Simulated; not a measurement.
## MgSe, first-principles data

MgSe:
```
MgSe
1.0
    0.00000     2.72492     2.72492
    2.72492     0.00000     2.72492
    2.72492     2.72492     0.00000
Mg Se
1 1
Direct
  0.50000   0.50000   0.50000
  0.00000   0.00000   0.00000
```

Space group Fm-3m (No. 225), rock salt; conventional cell a = b = c = 5.450 Å, α = β = γ = 90.00°.

Method: plane-wave PAW PBEsol. Geometry: relaxed at this level of theory. Other levels are named where they apply.

### Cell and energy

```json
{
  "volume_per_atom": "20.23 Å³",
  "density": "4.24 g/cm³",
  "Formation energy from the elements (no fitted shifts)": "-1263 meV/atom"
}
```

### Electronic structure

```json
{
  "band_gap": "1.78 eV (indirect)",
  "valence_band_maximum": "at Γ",
  "conduction_band_minimum": "at X (3 equivalent valleys)",
  "smallest_direct_gap_on_the_standard_path": "2.50 eV",
  "electron_effective_mass": "0.23, 0.23, 0.49 mₑ (principal values)",
  "Hole effective mass, band 1 of 3 at the edge": "0.78 along [100], 2.1 along [111] (mₑ)",
  "Hole effective mass, band 2 of 3 at the edge": "0.78 along [100], 0.78 along [110], 2.1 along [111] (mₑ)",
  "Hole effective mass, band 3 of 3 at the edge": "0.16 along [100], 0.13 along [110], 0.13 along [111] (mₑ)",
  "HSE06 gap on the PBEsol cell": "2.68 eV"
}
```

### Mechanics

```json
{
  "Bulk modulus (Birch–Murnaghan fit)": "64.7 GPa",
  "Pressure derivative B′": "4.1"
}
```

Measured values beside these (the calculation is for a static lattice, so differences also hold thermal and zero-point effects unless the basis says static lattice):

```tsv
quantity	measured	PBEsol	basis and source
a (Å)	5.460	5.450	room temperature; as given in M J Lucero, T M Henderson, G E Scuseria, Journal of Physics Condensed Matter (2012), arXiv:1111.4515
ΔH_f (eV/atom)	-1.52	-1.26	room temperature; 298 K; as given in Yubo Zhang, Daniil A. Kitchaev, Julia Yang et al., npj Computational Materials (2018), doi:10.1038/s41524-018-0065-z
```

Symmetry was held in the PBEsol relaxation. The references are the lowest solids computed at this level, not always the standard phases. Spin–orbit coupling is left out wherever it is not named.

Potentials: the later of the program's two PAW sets.
